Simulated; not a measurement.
**BSiH₂ (quartet): correlated methods under varied settings at scale of all distances = 1.964**

What do other methods and options give for BSiH₂ (quartet) at this geometry, and how long do they take?

The runs use an electronic-structure code, Gaussian basis; the settings change from run to run.

16 further runs of the same task are left out: 12 that didn't finish, 4 set aside as unsound or not needed.

### Step 1. The system

The geometry derives from a PBE0/def2-TZVP stationary point (not a proven minimum). All distances are scaled together.

4 atoms, charge 0, spin multiplicity 4.

Atoms are counted from 1 here; the program's logs count them from 0.

No contacts short enough for the rule that draws bonds.

Coordinates:

```xyz
4

Si    0.0000    0.0000    0.8873
B     0.0000    0.0000   -2.7865
H     0.0000    2.3817    2.5814
H     0.0000   -2.3817    2.5814
```

### Step 2. NEVPT4(SD)(7,5)/6-31G

File in.yaml:

```yaml
crystal:
  periodic: [false, false, false]
  atoms:
    - {symbol: Si, position_ang: [0.000000, 0.000000, 0.887315]}
    - {symbol: B, position_ang: [0.000000, 0.000000, -2.786470]}
    - {symbol: H, position_ang: [0.000000, 2.381727, 2.581421]}
    - {symbol: H, position_ang: [0.000000, -2.381727, 2.581421]}
basis:
  gaussian: {orbitals: 6-31G}
magnetization: {spin_polarized: false, initial_magnetization: 3}
hamiltonian: {pseudopotentials: {relativity: none}}
correlation: {method: fic_nevpt4_sd, electrons: valence, active_space: {window: {electrons: 7, orbitals: 5}, states: [{multiplicity: 4, weights: [0.5, 1, 1]}]}}
```

Run with:

```console
$ dft run in.yaml --threads 1 --pin off --events-out ev --progress --plain --max-ram 2393MiB
```

The log of the run, cut to the lines that bear on the results:

```text
Functional definition: HF
  name "HF"
  cite "Fock, Z. Phys. 61, 126 (1930) doi:10.1007/BF01340294"
  parent pbe
[...]
545 factors; integrals over basis functions are off by at most 1.4e-7 eV
[...]
mean field -8552.32693895 eV, -314.2922180311 hartree, gradient 1.7e-6 eV, S^2 3.750000; 30 other end points of the search recorded, 0 dependent functions left out
reference -8552.28575418 eV, -314.2907045187 hartree; 12, 9 occupied and 14, 17 virtual orbitals, 545 factors
state -8550.87408490 eV, -314.2388266296 hartree
state -8550.73782312 eV, -314.2338191015 hartree
state -8550.38173518 eV, -314.2207331111 hartree
state -8550.87408490 eV, -314.2388266296 hartree; corrected -8554.22428483 eV, -314.3619442061 hartree
state -8550.73782312 eV, -314.2338191015 hartree; corrected -8556.87155787 eV, -314.4592296959 hartree
state -8550.38173518 eV, -314.2207331111 hartree; corrected -8556.73938712 eV, -314.4543725104 hartree
an earlier search ended where averaged states of different weights were degenerate, so these states were given the mean of their weights and the orbitals were optimised with it; in the result, neighbours among these states lie up to 1.4e-1 eV apart
Total energy: -8556.02450766 eV, -314.4281011747 hartree
```

Run time: 2 s. Hardware: 1 thread of Arm Neoverse V2, shared host.

From the report: 3 determinants; active occupations (of the averaged states) 2.00, 1.40, 1.30, 1.30, 1.00.

### Step 3. NEVPT4(SD)(9,7)/6-31G

Edit in.yaml of step 2 so:

```diff
@@ -11,2 +11,2 @@
 hamiltonian: {pseudopotentials: {relativity: none}}
-correlation: {method: fic_nevpt4_sd, electrons: valence, active_space: {window: {electrons: 7, orbitals: 5}, states: [{multiplicity: 4, weights: [0.5, 1, 1]}]}}
+correlation: {method: fic_nevpt4_sd, electrons: valence, active_space: {window: {electrons: 9, orbitals: 7}}}
```

Same command.

The log of the run, cut to the lines that bear on the results:

```text
Functional definition: HF
  name "HF"
  cite "Fock, Z. Phys. 61, 126 (1930) doi:10.1007/BF01340294"
  parent pbe
[...]
330 factors; integrals over basis functions are off by at most 2.0e-4 eV
[...]
mean field -8552.32678077 eV, -314.2922122180 hartree, gradient 4.3e-6 eV, S^2 3.750000; 30 other end points of the search recorded, 0 dependent functions left out
reference -8552.28552898 eV, -314.2906962426 hartree; 12, 9 occupied and 14, 17 virtual orbitals, 330 factors
state -8554.17868628 eV, -314.3602684903 hartree
state -8554.17868628 eV, -314.3602684903 hartree; corrected -8555.76484118 eV, -314.4185586076 hartree
Total energy: -8555.76484118 eV, -314.4185586076 hartree
```

Wall time 4 s (1 thread of Arm Neoverse V2, shared host).

From the report: 135 determinants; active occupations 2.00, 2.00, 1.56, 1.00, 1.00, 1.00, 0.44.

### Step 4. MRCISD+Q(relaxed)(3,5)/6-31G

Edit in.yaml of step 3 so:

```diff
@@ -10,3 +10,3 @@
 magnetization: {spin_polarized: false, initial_magnetization: 3}
-hamiltonian: {pseudopotentials: {relativity: none}}
-correlation: {method: fic_nevpt4_sd, electrons: valence, active_space: {window: {electrons: 9, orbitals: 7}}}
+correlation: {method: fic_mrcisd_q_relaxed, electrons: valence, active_space: {window: {electrons: 3, orbitals: 5}, states: [{multiplicity: 4, weights: [0.5, 0.5]}]}}
+scf: {lower_state_search: light}
```

Launched as before.

The log of the run:

```text
Functional definition: HF
  name "HF"
  cite "Fock, Z. Phys. 61, 126 (1930) doi:10.1007/BF01340294"
  parent pbe
  exchange = exact_x
  correlation = 0
545 factors; integrals over basis functions are off by at most 1.4e-7 eV
mean field evaluation 1: about -8548.2212 eV, gradient 9.1e0 eV
mean field evaluation 2: about -8548.2237 eV, gradient 9.1e0 eV
mean field evaluation 4: about -8549.5355 eV, gradient 5.2e0 eV
mean field evaluation 8: about -8551.0724 eV, gradient 1.6e0 eV
mean field evaluation 16: about -8551.1935 eV, gradient 4.9e-3 eV
mean field evaluation 32: about -8552.3269 eV, gradient 1.7e-6 eV
mean field evaluation 64: about -8552.0734 eV, gradient 2.8e-5 eV
mean field evaluation 96: about -8547.3236 eV, gradient 1.1e1 eV
mean field evaluation 128: about -8552.1516 eV, gradient 1.2e-1 eV
mean field evaluation 160: about -8552.2856 eV, gradient 4.7e-2 eV
mean field evaluation 192: about -8552.0354 eV, gradient 1.0e0 eV
mean field evaluation 224: about -8552.1388 eV, gradient 1.1e-3 eV
mean field evaluation 256: about -8551.9544 eV, gradient 1.3e-4 eV
mean field evaluation 288: about -8548.9689 eV, gradient 3.9e0 eV
mean field evaluation 320: about -8552.2811 eV, gradient 5.8e-1 eV
mean field evaluation 352: about -8552.0930 eV, gradient 6.8e-1 eV
mean field evaluation 384: about -8552.0978 eV, gradient 3.1e-1 eV
mean field evaluation 416: about -8551.1935 eV, gradient 7.3e-5 eV
mean field -8552.32693895 eV, -314.2922180311 hartree, gradient 1.7e-6 eV, S^2 3.750000; 30 other end points of the search recorded, 0 dependent functions left out
reference -8552.28575418 eV, -314.2907045187 hartree; 12, 9 occupied and 14, 17 virtual orbitals, 545 factors
state -8552.34195882 eV, -314.2927700012 hartree
state -8552.13966070 eV, -314.2853356822 hartree
contracted CI cycle   1: correlation 0.00000000 eV, 0.0000000000 hartree, residual 8.23e0 eV
contracted CI cycle   2: correlation -2.83775694 eV, -0.1042856441 hartree, residual 2.70e0 eV
contracted CI cycle   3: correlation -3.14861365 eV, -0.1157094173 hartree, residual 1.13e0 eV
contracted CI cycle   4: correlation -3.19665571 eV, -0.1174749307 hartree, residual 4.67e-1 eV
contracted CI cycle   5: correlation -3.20642342 eV, -0.1178338874 hartree, residual 2.05e-1 eV
contracted CI cycle   6: correlation -3.20837411 eV, -0.1179055737 hartree, residual 1.02e-1 eV
contracted CI cycle   7: correlation -3.20892347 eV, -0.1179257626 hartree, residual 5.64e-2 eV
contracted CI cycle   8: correlation -3.20913754 eV, -0.1179336294 hartree, residual 4.02e-2 eV
contracted CI cycle   9: correlation -3.20923004 eV, -0.1179370287 hartree, residual 2.42e-2 eV
contracted CI cycle  10: correlation -3.20925622 eV, -0.1179379907 hartree, residual 1.46e-2 eV
contracted CI cycle  11: correlation -3.20926647 eV, -0.1179383674 hartree, residual 8.24e-3 eV
contracted CI cycle  12: correlation -3.20926991 eV, -0.1179384939 hartree, residual 4.74e-3 eV
contracted CI cycle  13: correlation -3.20927083 eV, -0.1179385276 hartree, residual 2.09e-3 eV
contracted CI cycle  14: correlation -3.20927102 eV, -0.1179385346 hartree, residual 1.23e-3 eV
contracted CI cycle  15: correlation -3.20927111 eV, -0.1179385378 hartree, residual 8.88e-4 eV
contracted CI cycle  16: correlation -3.20927116 eV, -0.1179385397 hartree, residual 6.85e-4 eV
contracted CI cycle  17: correlation -3.20927118 eV, -0.1179385404 hartree, residual 3.66e-4 eV
state -8552.34195882 eV, -314.2927700012 hartree; corrected -8556.38340541 eV, -314.4412904238 hartree
contracted CI cycle   1: correlation 0.00000000 eV, 0.0000000000 hartree, residual 8.19e0 eV
contracted CI cycle   2: correlation -2.86884822 eV, -0.1054282274 hartree, residual 2.71e0 eV
contracted CI cycle   3: correlation -3.17701530 eV, -0.1167531587 hartree, residual 9.75e-1 eV
contracted CI cycle   4: correlation -3.21457769 eV, -0.1181335513 hartree, residual 3.43e-1 eV
contracted CI cycle   5: correlation -3.21929061 eV, -0.1183067478 hartree, residual 1.39e-1 eV
contracted CI cycle   6: correlation -3.22011447 eV, -0.1183370243 hartree, residual 6.61e-2 eV
contracted CI cycle   7: correlation -3.22028979 eV, -0.1183434671 hartree, residual 3.28e-2 eV
contracted CI cycle   8: correlation -3.22033559 eV, -0.1183451501 hartree, residual 1.69e-2 eV
contracted CI cycle   9: correlation -3.22034712 eV, -0.1183455737 hartree, residual 7.91e-3 eV
contracted CI cycle  10: correlation -3.22034978 eV, -0.1183456716 hartree, residual 3.62e-3 eV
contracted CI cycle  11: correlation -3.22035050 eV, -0.1183456982 hartree, residual 2.67e-3 eV
contracted CI cycle  12: correlation -3.22035094 eV, -0.1183457141 hartree, residual 1.98e-3 eV
contracted CI cycle  13: correlation -3.22035111 eV, -0.1183457204 hartree, residual 1.09e-3 eV
state -8552.13966070 eV, -314.2853356822 hartree; corrected -8556.22401193 eV, -314.4354328213 hartree
state -8552.28342406 eV, -314.2906188885 hartree
state -8552.13700088 eV, -314.2852379356 hartree
contracted CI cycle   1: correlation -0.00000000 eV, -0.0000000000 hartree, residual 7.12e0 eV
contracted CI cycle   2: correlation -1.95031364 eV, -0.0716727041 hartree, residual 1.87e0 eV
contracted CI cycle   3: correlation -2.08438587 eV, -0.0765997678 hartree, residual 7.03e-1 eV
contracted CI cycle   4: correlation -2.10566801 eV, -0.0773818722 hartree, residual 3.41e-1 eV
contracted CI cycle   5: correlation -2.11447399 eV, -0.0777054860 hartree, residual 2.60e-1 eV
contracted CI cycle   6: correlation -2.11986084 eV, -0.0779034490 hartree, residual 2.46e-1 eV
contracted CI cycle   7: correlation -2.12323750 eV, -0.0780275389 hartree, residual 1.99e-1 eV
contracted CI cycle   8: correlation -2.12510667 eV, -0.0780962297 hartree, residual 1.06e-1 eV
contracted CI cycle   9: correlation -2.12581016 eV, -0.0781220824 hartree, residual 7.92e-2 eV
contracted CI cycle  10: correlation -2.12637625 eV, -0.0781428860 hartree, residual 9.08e-2 eV
contracted CI cycle  11: correlation -2.12689426 eV, -0.0781619225 hartree, residual 6.27e-2 eV
contracted CI cycle  12: correlation -2.12703148 eV, -0.0781669652 hartree, residual 2.66e-2 eV
contracted CI cycle  13: correlation -2.12705380 eV, -0.0781677855 hartree, residual 9.00e-3 eV
contracted CI cycle  14: correlation -2.12705728 eV, -0.0781679133 hartree, residual 4.54e-3 eV
contracted CI cycle  15: correlation -2.12705908 eV, -0.0781679794 hartree, residual 4.45e-3 eV
contracted CI cycle  16: correlation -2.12706020 eV, -0.0781680204 hartree, residual 2.91e-3 eV
contracted CI cycle  17: correlation -2.12706052 eV, -0.0781680325 hartree, residual 1.55e-3 eV
contracted CI cycle  18: correlation -2.12706062 eV, -0.0781680359 hartree, residual 9.48e-4 eV
state -8552.28342406 eV, -314.2906188885 hartree; corrected -8554.70921544 eV, -314.3797650773 hartree
contracted CI cycle   1: correlation 0.00000000 eV, 0.0000000000 hartree, residual 7.09e0 eV
contracted CI cycle   2: correlation -1.93765846 eV, -0.0712076349 hartree, residual 1.85e0 eV
contracted CI cycle   3: correlation -2.06679304 eV, -0.0759532434 hartree, residual 6.28e-1 eV
contracted CI cycle   4: correlation -2.08208474 eV, -0.0765152029 hartree, residual 3.20e-1 eV
contracted CI cycle   5: correlation -2.08717576 eV, -0.0767022945 hartree, residual 2.00e-1 eV
contracted CI cycle   6: correlation -2.08974440 eV, -0.0767966903 hartree, residual 1.68e-1 eV
contracted CI cycle   7: correlation -2.09139904 eV, -0.0768574970 hartree, residual 1.37e-1 eV
contracted CI cycle   8: correlation -2.09224350 eV, -0.0768885306 hartree, residual 6.87e-2 eV
contracted CI cycle   9: correlation -2.09247776 eV, -0.0768971392 hartree, residual 4.14e-2 eV
contracted CI cycle  10: correlation -2.09261229 eV, -0.0769020833 hartree, residual 4.59e-2 eV
contracted CI cycle  11: correlation -2.09277984 eV, -0.0769082407 hartree, residual 4.45e-2 eV
contracted CI cycle  12: correlation -2.09287281 eV, -0.0769116572 hartree, residual 2.22e-2 eV
contracted CI cycle  13: correlation -2.09289204 eV, -0.0769123639 hartree, residual 1.00e-2 eV
contracted CI cycle  14: correlation -2.09289835 eV, -0.0769125956 hartree, residual 9.43e-3 eV
contracted CI cycle  15: correlation -2.09290837 eV, -0.0769129642 hartree, residual 1.10e-2 eV
contracted CI cycle  16: correlation -2.09291502 eV, -0.0769132085 hartree, residual 6.77e-3 eV
contracted CI cycle  17: correlation -2.09291745 eV, -0.0769132977 hartree, residual 4.99e-3 eV
contracted CI cycle  18: correlation -2.09291906 eV, -0.0769133568 hartree, residual 4.25e-3 eV
contracted CI cycle  19: correlation -2.09291988 eV, -0.0769133869 hartree, residual 2.50e-3 eV
contracted CI cycle  20: correlation -2.09292012 eV, -0.0769133959 hartree, residual 1.29e-3 eV
contracted CI cycle  21: correlation -2.09292019 eV, -0.0769133983 hartree, residual 7.43e-4 eV
state -8552.13700088 eV, -314.2852379356 hartree; corrected -8554.47457503 eV, -314.3711422012 hartree
state -8552.34195882 eV, -314.2927700012 hartree; corrected -8556.38340541 eV, -314.4412904238 hartree
state -8552.13966070 eV, -314.2853356822 hartree; corrected -8556.22401193 eV, -314.4354328213 hartree
state -8552.32306526 eV, -314.2920756756 hartree
state -8552.15096616 eV, -314.2857511504 hartree
contracted CI cycle   1: correlation -0.00000000 eV, -0.0000000000 hartree, residual 8.23e0 eV
contracted CI cycle   2: correlation -2.80482641 eV, -0.1030754694 hartree, residual 2.77e0 eV
contracted CI cycle   3: correlation -3.14990036 eV, -0.1157567032 hartree, residual 1.11e0 eV
contracted CI cycle   4: correlation -3.19719220 eV, -0.1174946461 hartree, residual 4.09e-1 eV
contracted CI cycle   5: correlation -3.20453466 eV, -0.1177644766 hartree, residual 1.84e-1 eV
contracted CI cycle   6: correlation -3.20627228 eV, -0.1178283329 hartree, residual 8.69e-2 eV
contracted CI cycle   7: correlation -3.20668119 eV, -0.1178433600 hartree, residual 4.98e-2 eV
contracted CI cycle   8: correlation -3.20682741 eV, -0.1178487337 hartree, residual 3.67e-2 eV
contracted CI cycle   9: correlation -3.20689737 eV, -0.1178513045 hartree, residual 2.23e-2 eV
contracted CI cycle  10: correlation -3.20692568 eV, -0.1178523448 hartree, residual 1.36e-2 eV
contracted CI cycle  11: correlation -3.20693535 eV, -0.1178527003 hartree, residual 8.28e-3 eV
contracted CI cycle  12: correlation -3.20693849 eV, -0.1178528156 hartree, residual 4.08e-3 eV
contracted CI cycle  13: correlation -3.20693914 eV, -0.1178528395 hartree, residual 2.00e-3 eV
contracted CI cycle  14: correlation -3.20693932 eV, -0.1178528462 hartree, residual 1.15e-3 eV
contracted CI cycle  15: correlation -3.20693938 eV, -0.1178528486 hartree, residual 7.43e-4 eV
contracted CI cycle  16: correlation -3.20693941 eV, -0.1178528496 hartree, residual 3.90e-4 eV
contracted CI cycle  17: correlation -3.20693942 eV, -0.1178528499 hartree, residual 1.91e-4 eV
state -8552.32306526 eV, -314.2920756756 hartree; corrected -8556.36276480 eV, -314.4405318953 hartree
contracted CI cycle   1: correlation 0.00000000 eV, 0.0000000000 hartree, residual 8.19e0 eV
contracted CI cycle   2: correlation -2.82920007 eV, -0.1039711848 hartree, residual 2.77e0 eV
contracted CI cycle   3: correlation -3.16542329 eV, -0.1163271602 hartree, residual 1.03e0 eV
contracted CI cycle   4: correlation -3.20896922 eV, -0.1179274438 hartree, residual 3.61e-1 eV
contracted CI cycle   5: correlation -3.21401837 eV, -0.1181129965 hartree, residual 1.56e-1 eV
contracted CI cycle   6: correlation -3.21506680 eV, -0.1181515255 hartree, residual 7.61e-2 eV
contracted CI cycle   7: correlation -3.21533907 eV, -0.1181615314 hartree, residual 3.73e-2 eV
contracted CI cycle   8: correlation -3.21541012 eV, -0.1181641423 hartree, residual 2.20e-2 eV
contracted CI cycle   9: correlation -3.21543498 eV, -0.1181650559 hartree, residual 1.30e-2 eV
contracted CI cycle  10: correlation -3.21544509 eV, -0.1181654277 hartree, residual 9.47e-3 eV
contracted CI cycle  11: correlation -3.21545054 eV, -0.1181656279 hartree, residual 7.29e-3 eV
contracted CI cycle  12: correlation -3.21545327 eV, -0.1181657281 hartree, residual 4.06e-3 eV
contracted CI cycle  13: correlation -3.21545388 eV, -0.1181657505 hartree, residual 1.91e-3 eV
contracted CI cycle  14: correlation -3.21545403 eV, -0.1181657560 hartree, residual 9.01e-4 eV
contracted CI cycle  15: correlation -3.21545407 eV, -0.1181657574 hartree, residual 5.54e-4 eV
contracted CI cycle  16: correlation -3.21545408 eV, -0.1181657580 hartree, residual 3.22e-4 eV
state -8552.15096616 eV, -314.2857511504 hartree; corrected -8556.22335412 eV, -314.4354086474 hartree
state -8552.34195882 eV, -314.2927700012 hartree; corrected -8556.38340541 eV, -314.4412904238 hartree
state -8552.13966070 eV, -314.2853356822 hartree; corrected -8556.22401193 eV, -314.4354328213 hartree
state -8551.95445517 eV, -314.2785295046 hartree
state -8551.58240106 eV, -314.2648567681 hartree
contracted CI cycle   1: correlation 0.00000000 eV, 0.0000000000 hartree, residual 8.07e0 eV
contracted CI cycle   2: correlation -2.82482947 eV, -0.1038105683 hartree, residual 2.70e0 eV
contracted CI cycle   3: correlation -3.15634661 eV, -0.1159935986 hartree, residual 1.05e0 eV
contracted CI cycle   4: correlation -3.20119739 eV, -0.1176418343 hartree, residual 4.26e-1 eV
contracted CI cycle   5: correlation -3.20895349 eV, -0.1179268656 hartree, residual 1.86e-1 eV
contracted CI cycle   6: correlation -3.21056348 eV, -0.1179860317 hartree, residual 8.36e-2 eV
contracted CI cycle   7: correlation -3.21087267 eV, -0.1179973940 hartree, residual 4.05e-2 eV
contracted CI cycle   8: correlation -3.21097504 eV, -0.1180011564 hartree, residual 2.75e-2 eV
contracted CI cycle   9: correlation -3.21102266 eV, -0.1180029062 hartree, residual 1.76e-2 eV
contracted CI cycle  10: correlation -3.21103758 eV, -0.1180034544 hartree, residual 9.45e-3 eV
contracted CI cycle  11: correlation -3.21104219 eV, -0.1180036239 hartree, residual 6.63e-3 eV
contracted CI cycle  12: correlation -3.21104447 eV, -0.1180037079 hartree, residual 4.65e-3 eV
contracted CI cycle  13: correlation -3.21104551 eV, -0.1180037461 hartree, residual 2.51e-3 eV
contracted CI cycle  14: correlation -3.21104594 eV, -0.1180037616 hartree, residual 1.89e-3 eV
contracted CI cycle  15: correlation -3.21104610 eV, -0.1180037676 hartree, residual 1.04e-3 eV
contracted CI cycle  16: correlation -3.21104613 eV, -0.1180037689 hartree, residual 3.64e-4 eV
state -8551.95445517 eV, -314.2785295046 hartree; corrected -8556.06963886 eV, -314.4297597158 hartree
contracted CI cycle   1: correlation 0.00000000 eV, 0.0000000000 hartree, residual 8.06e0 eV
contracted CI cycle   2: correlation -2.82820936 eV, -0.1039347771 hartree, residual 2.70e0 eV
contracted CI cycle   3: correlation -3.13961091 eV, -0.1153785728 hartree, residual 1.10e0 eV
contracted CI cycle   4: correlation -3.18861352 eV, -0.1171793854 hartree, residual 4.52e-1 eV
contracted CI cycle   5: correlation -3.19853638 eV, -0.1175440439 hartree, residual 2.24e-1 eV
contracted CI cycle   6: correlation -3.20140445 eV, -0.1176494437 hartree, residual 1.31e-1 eV
contracted CI cycle   7: correlation -3.20236555 eV, -0.1176847633 hartree, residual 7.74e-2 eV
contracted CI cycle   8: correlation -3.20274316 eV, -0.1176986403 hartree, residual 5.22e-2 eV
contracted CI cycle   9: correlation -3.20287381 eV, -0.1177034417 hartree, residual 2.64e-2 eV
contracted CI cycle  10: correlation -3.20290558 eV, -0.1177046091 hartree, residual 1.35e-2 eV
contracted CI cycle  11: correlation -3.20291442 eV, -0.1177049338 hartree, residual 9.03e-3 eV
contracted CI cycle  12: correlation -3.20291776 eV, -0.1177050568 hartree, residual 4.79e-3 eV
contracted CI cycle  13: correlation -3.20291892 eV, -0.1177050992 hartree, residual 3.09e-3 eV
contracted CI cycle  14: correlation -3.20291964 eV, -0.1177051259 hartree, residual 3.03e-3 eV
contracted CI cycle  15: correlation -3.20292008 eV, -0.1177051421 hartree, residual 1.76e-3 eV
contracted CI cycle  16: correlation -3.20292019 eV, -0.1177051461 hartree, residual 6.57e-4 eV
contracted CI cycle  17: correlation -3.20292021 eV, -0.1177051467 hartree, residual 2.82e-4 eV
state -8551.58240106 eV, -314.2648567681 hartree; corrected -8555.72908490 eV, -314.4172445887 hartree
state -8552.34195882 eV, -314.2927700012 hartree; corrected -8556.38340541 eV, -314.4412904238 hartree
state -8552.13966070 eV, -314.2853356822 hartree; corrected -8556.22401193 eV, -314.4354328213 hartree
the orbitals are reached from a further start. From the first start the search ends at -8552.21021247 eV, -314.2879284120 hartree
Total energy: -8556.30370867 eV, -314.4383616225 hartree
```

Run time: 11 s. Hardware: 1 thread of Arm Neoverse V2, shared host.

From the report: 6 determinants; active occupations (of the averaged states) 1.00, 0.98, 0.52, 0.48, 0.02.

[end of part 1 of 2]
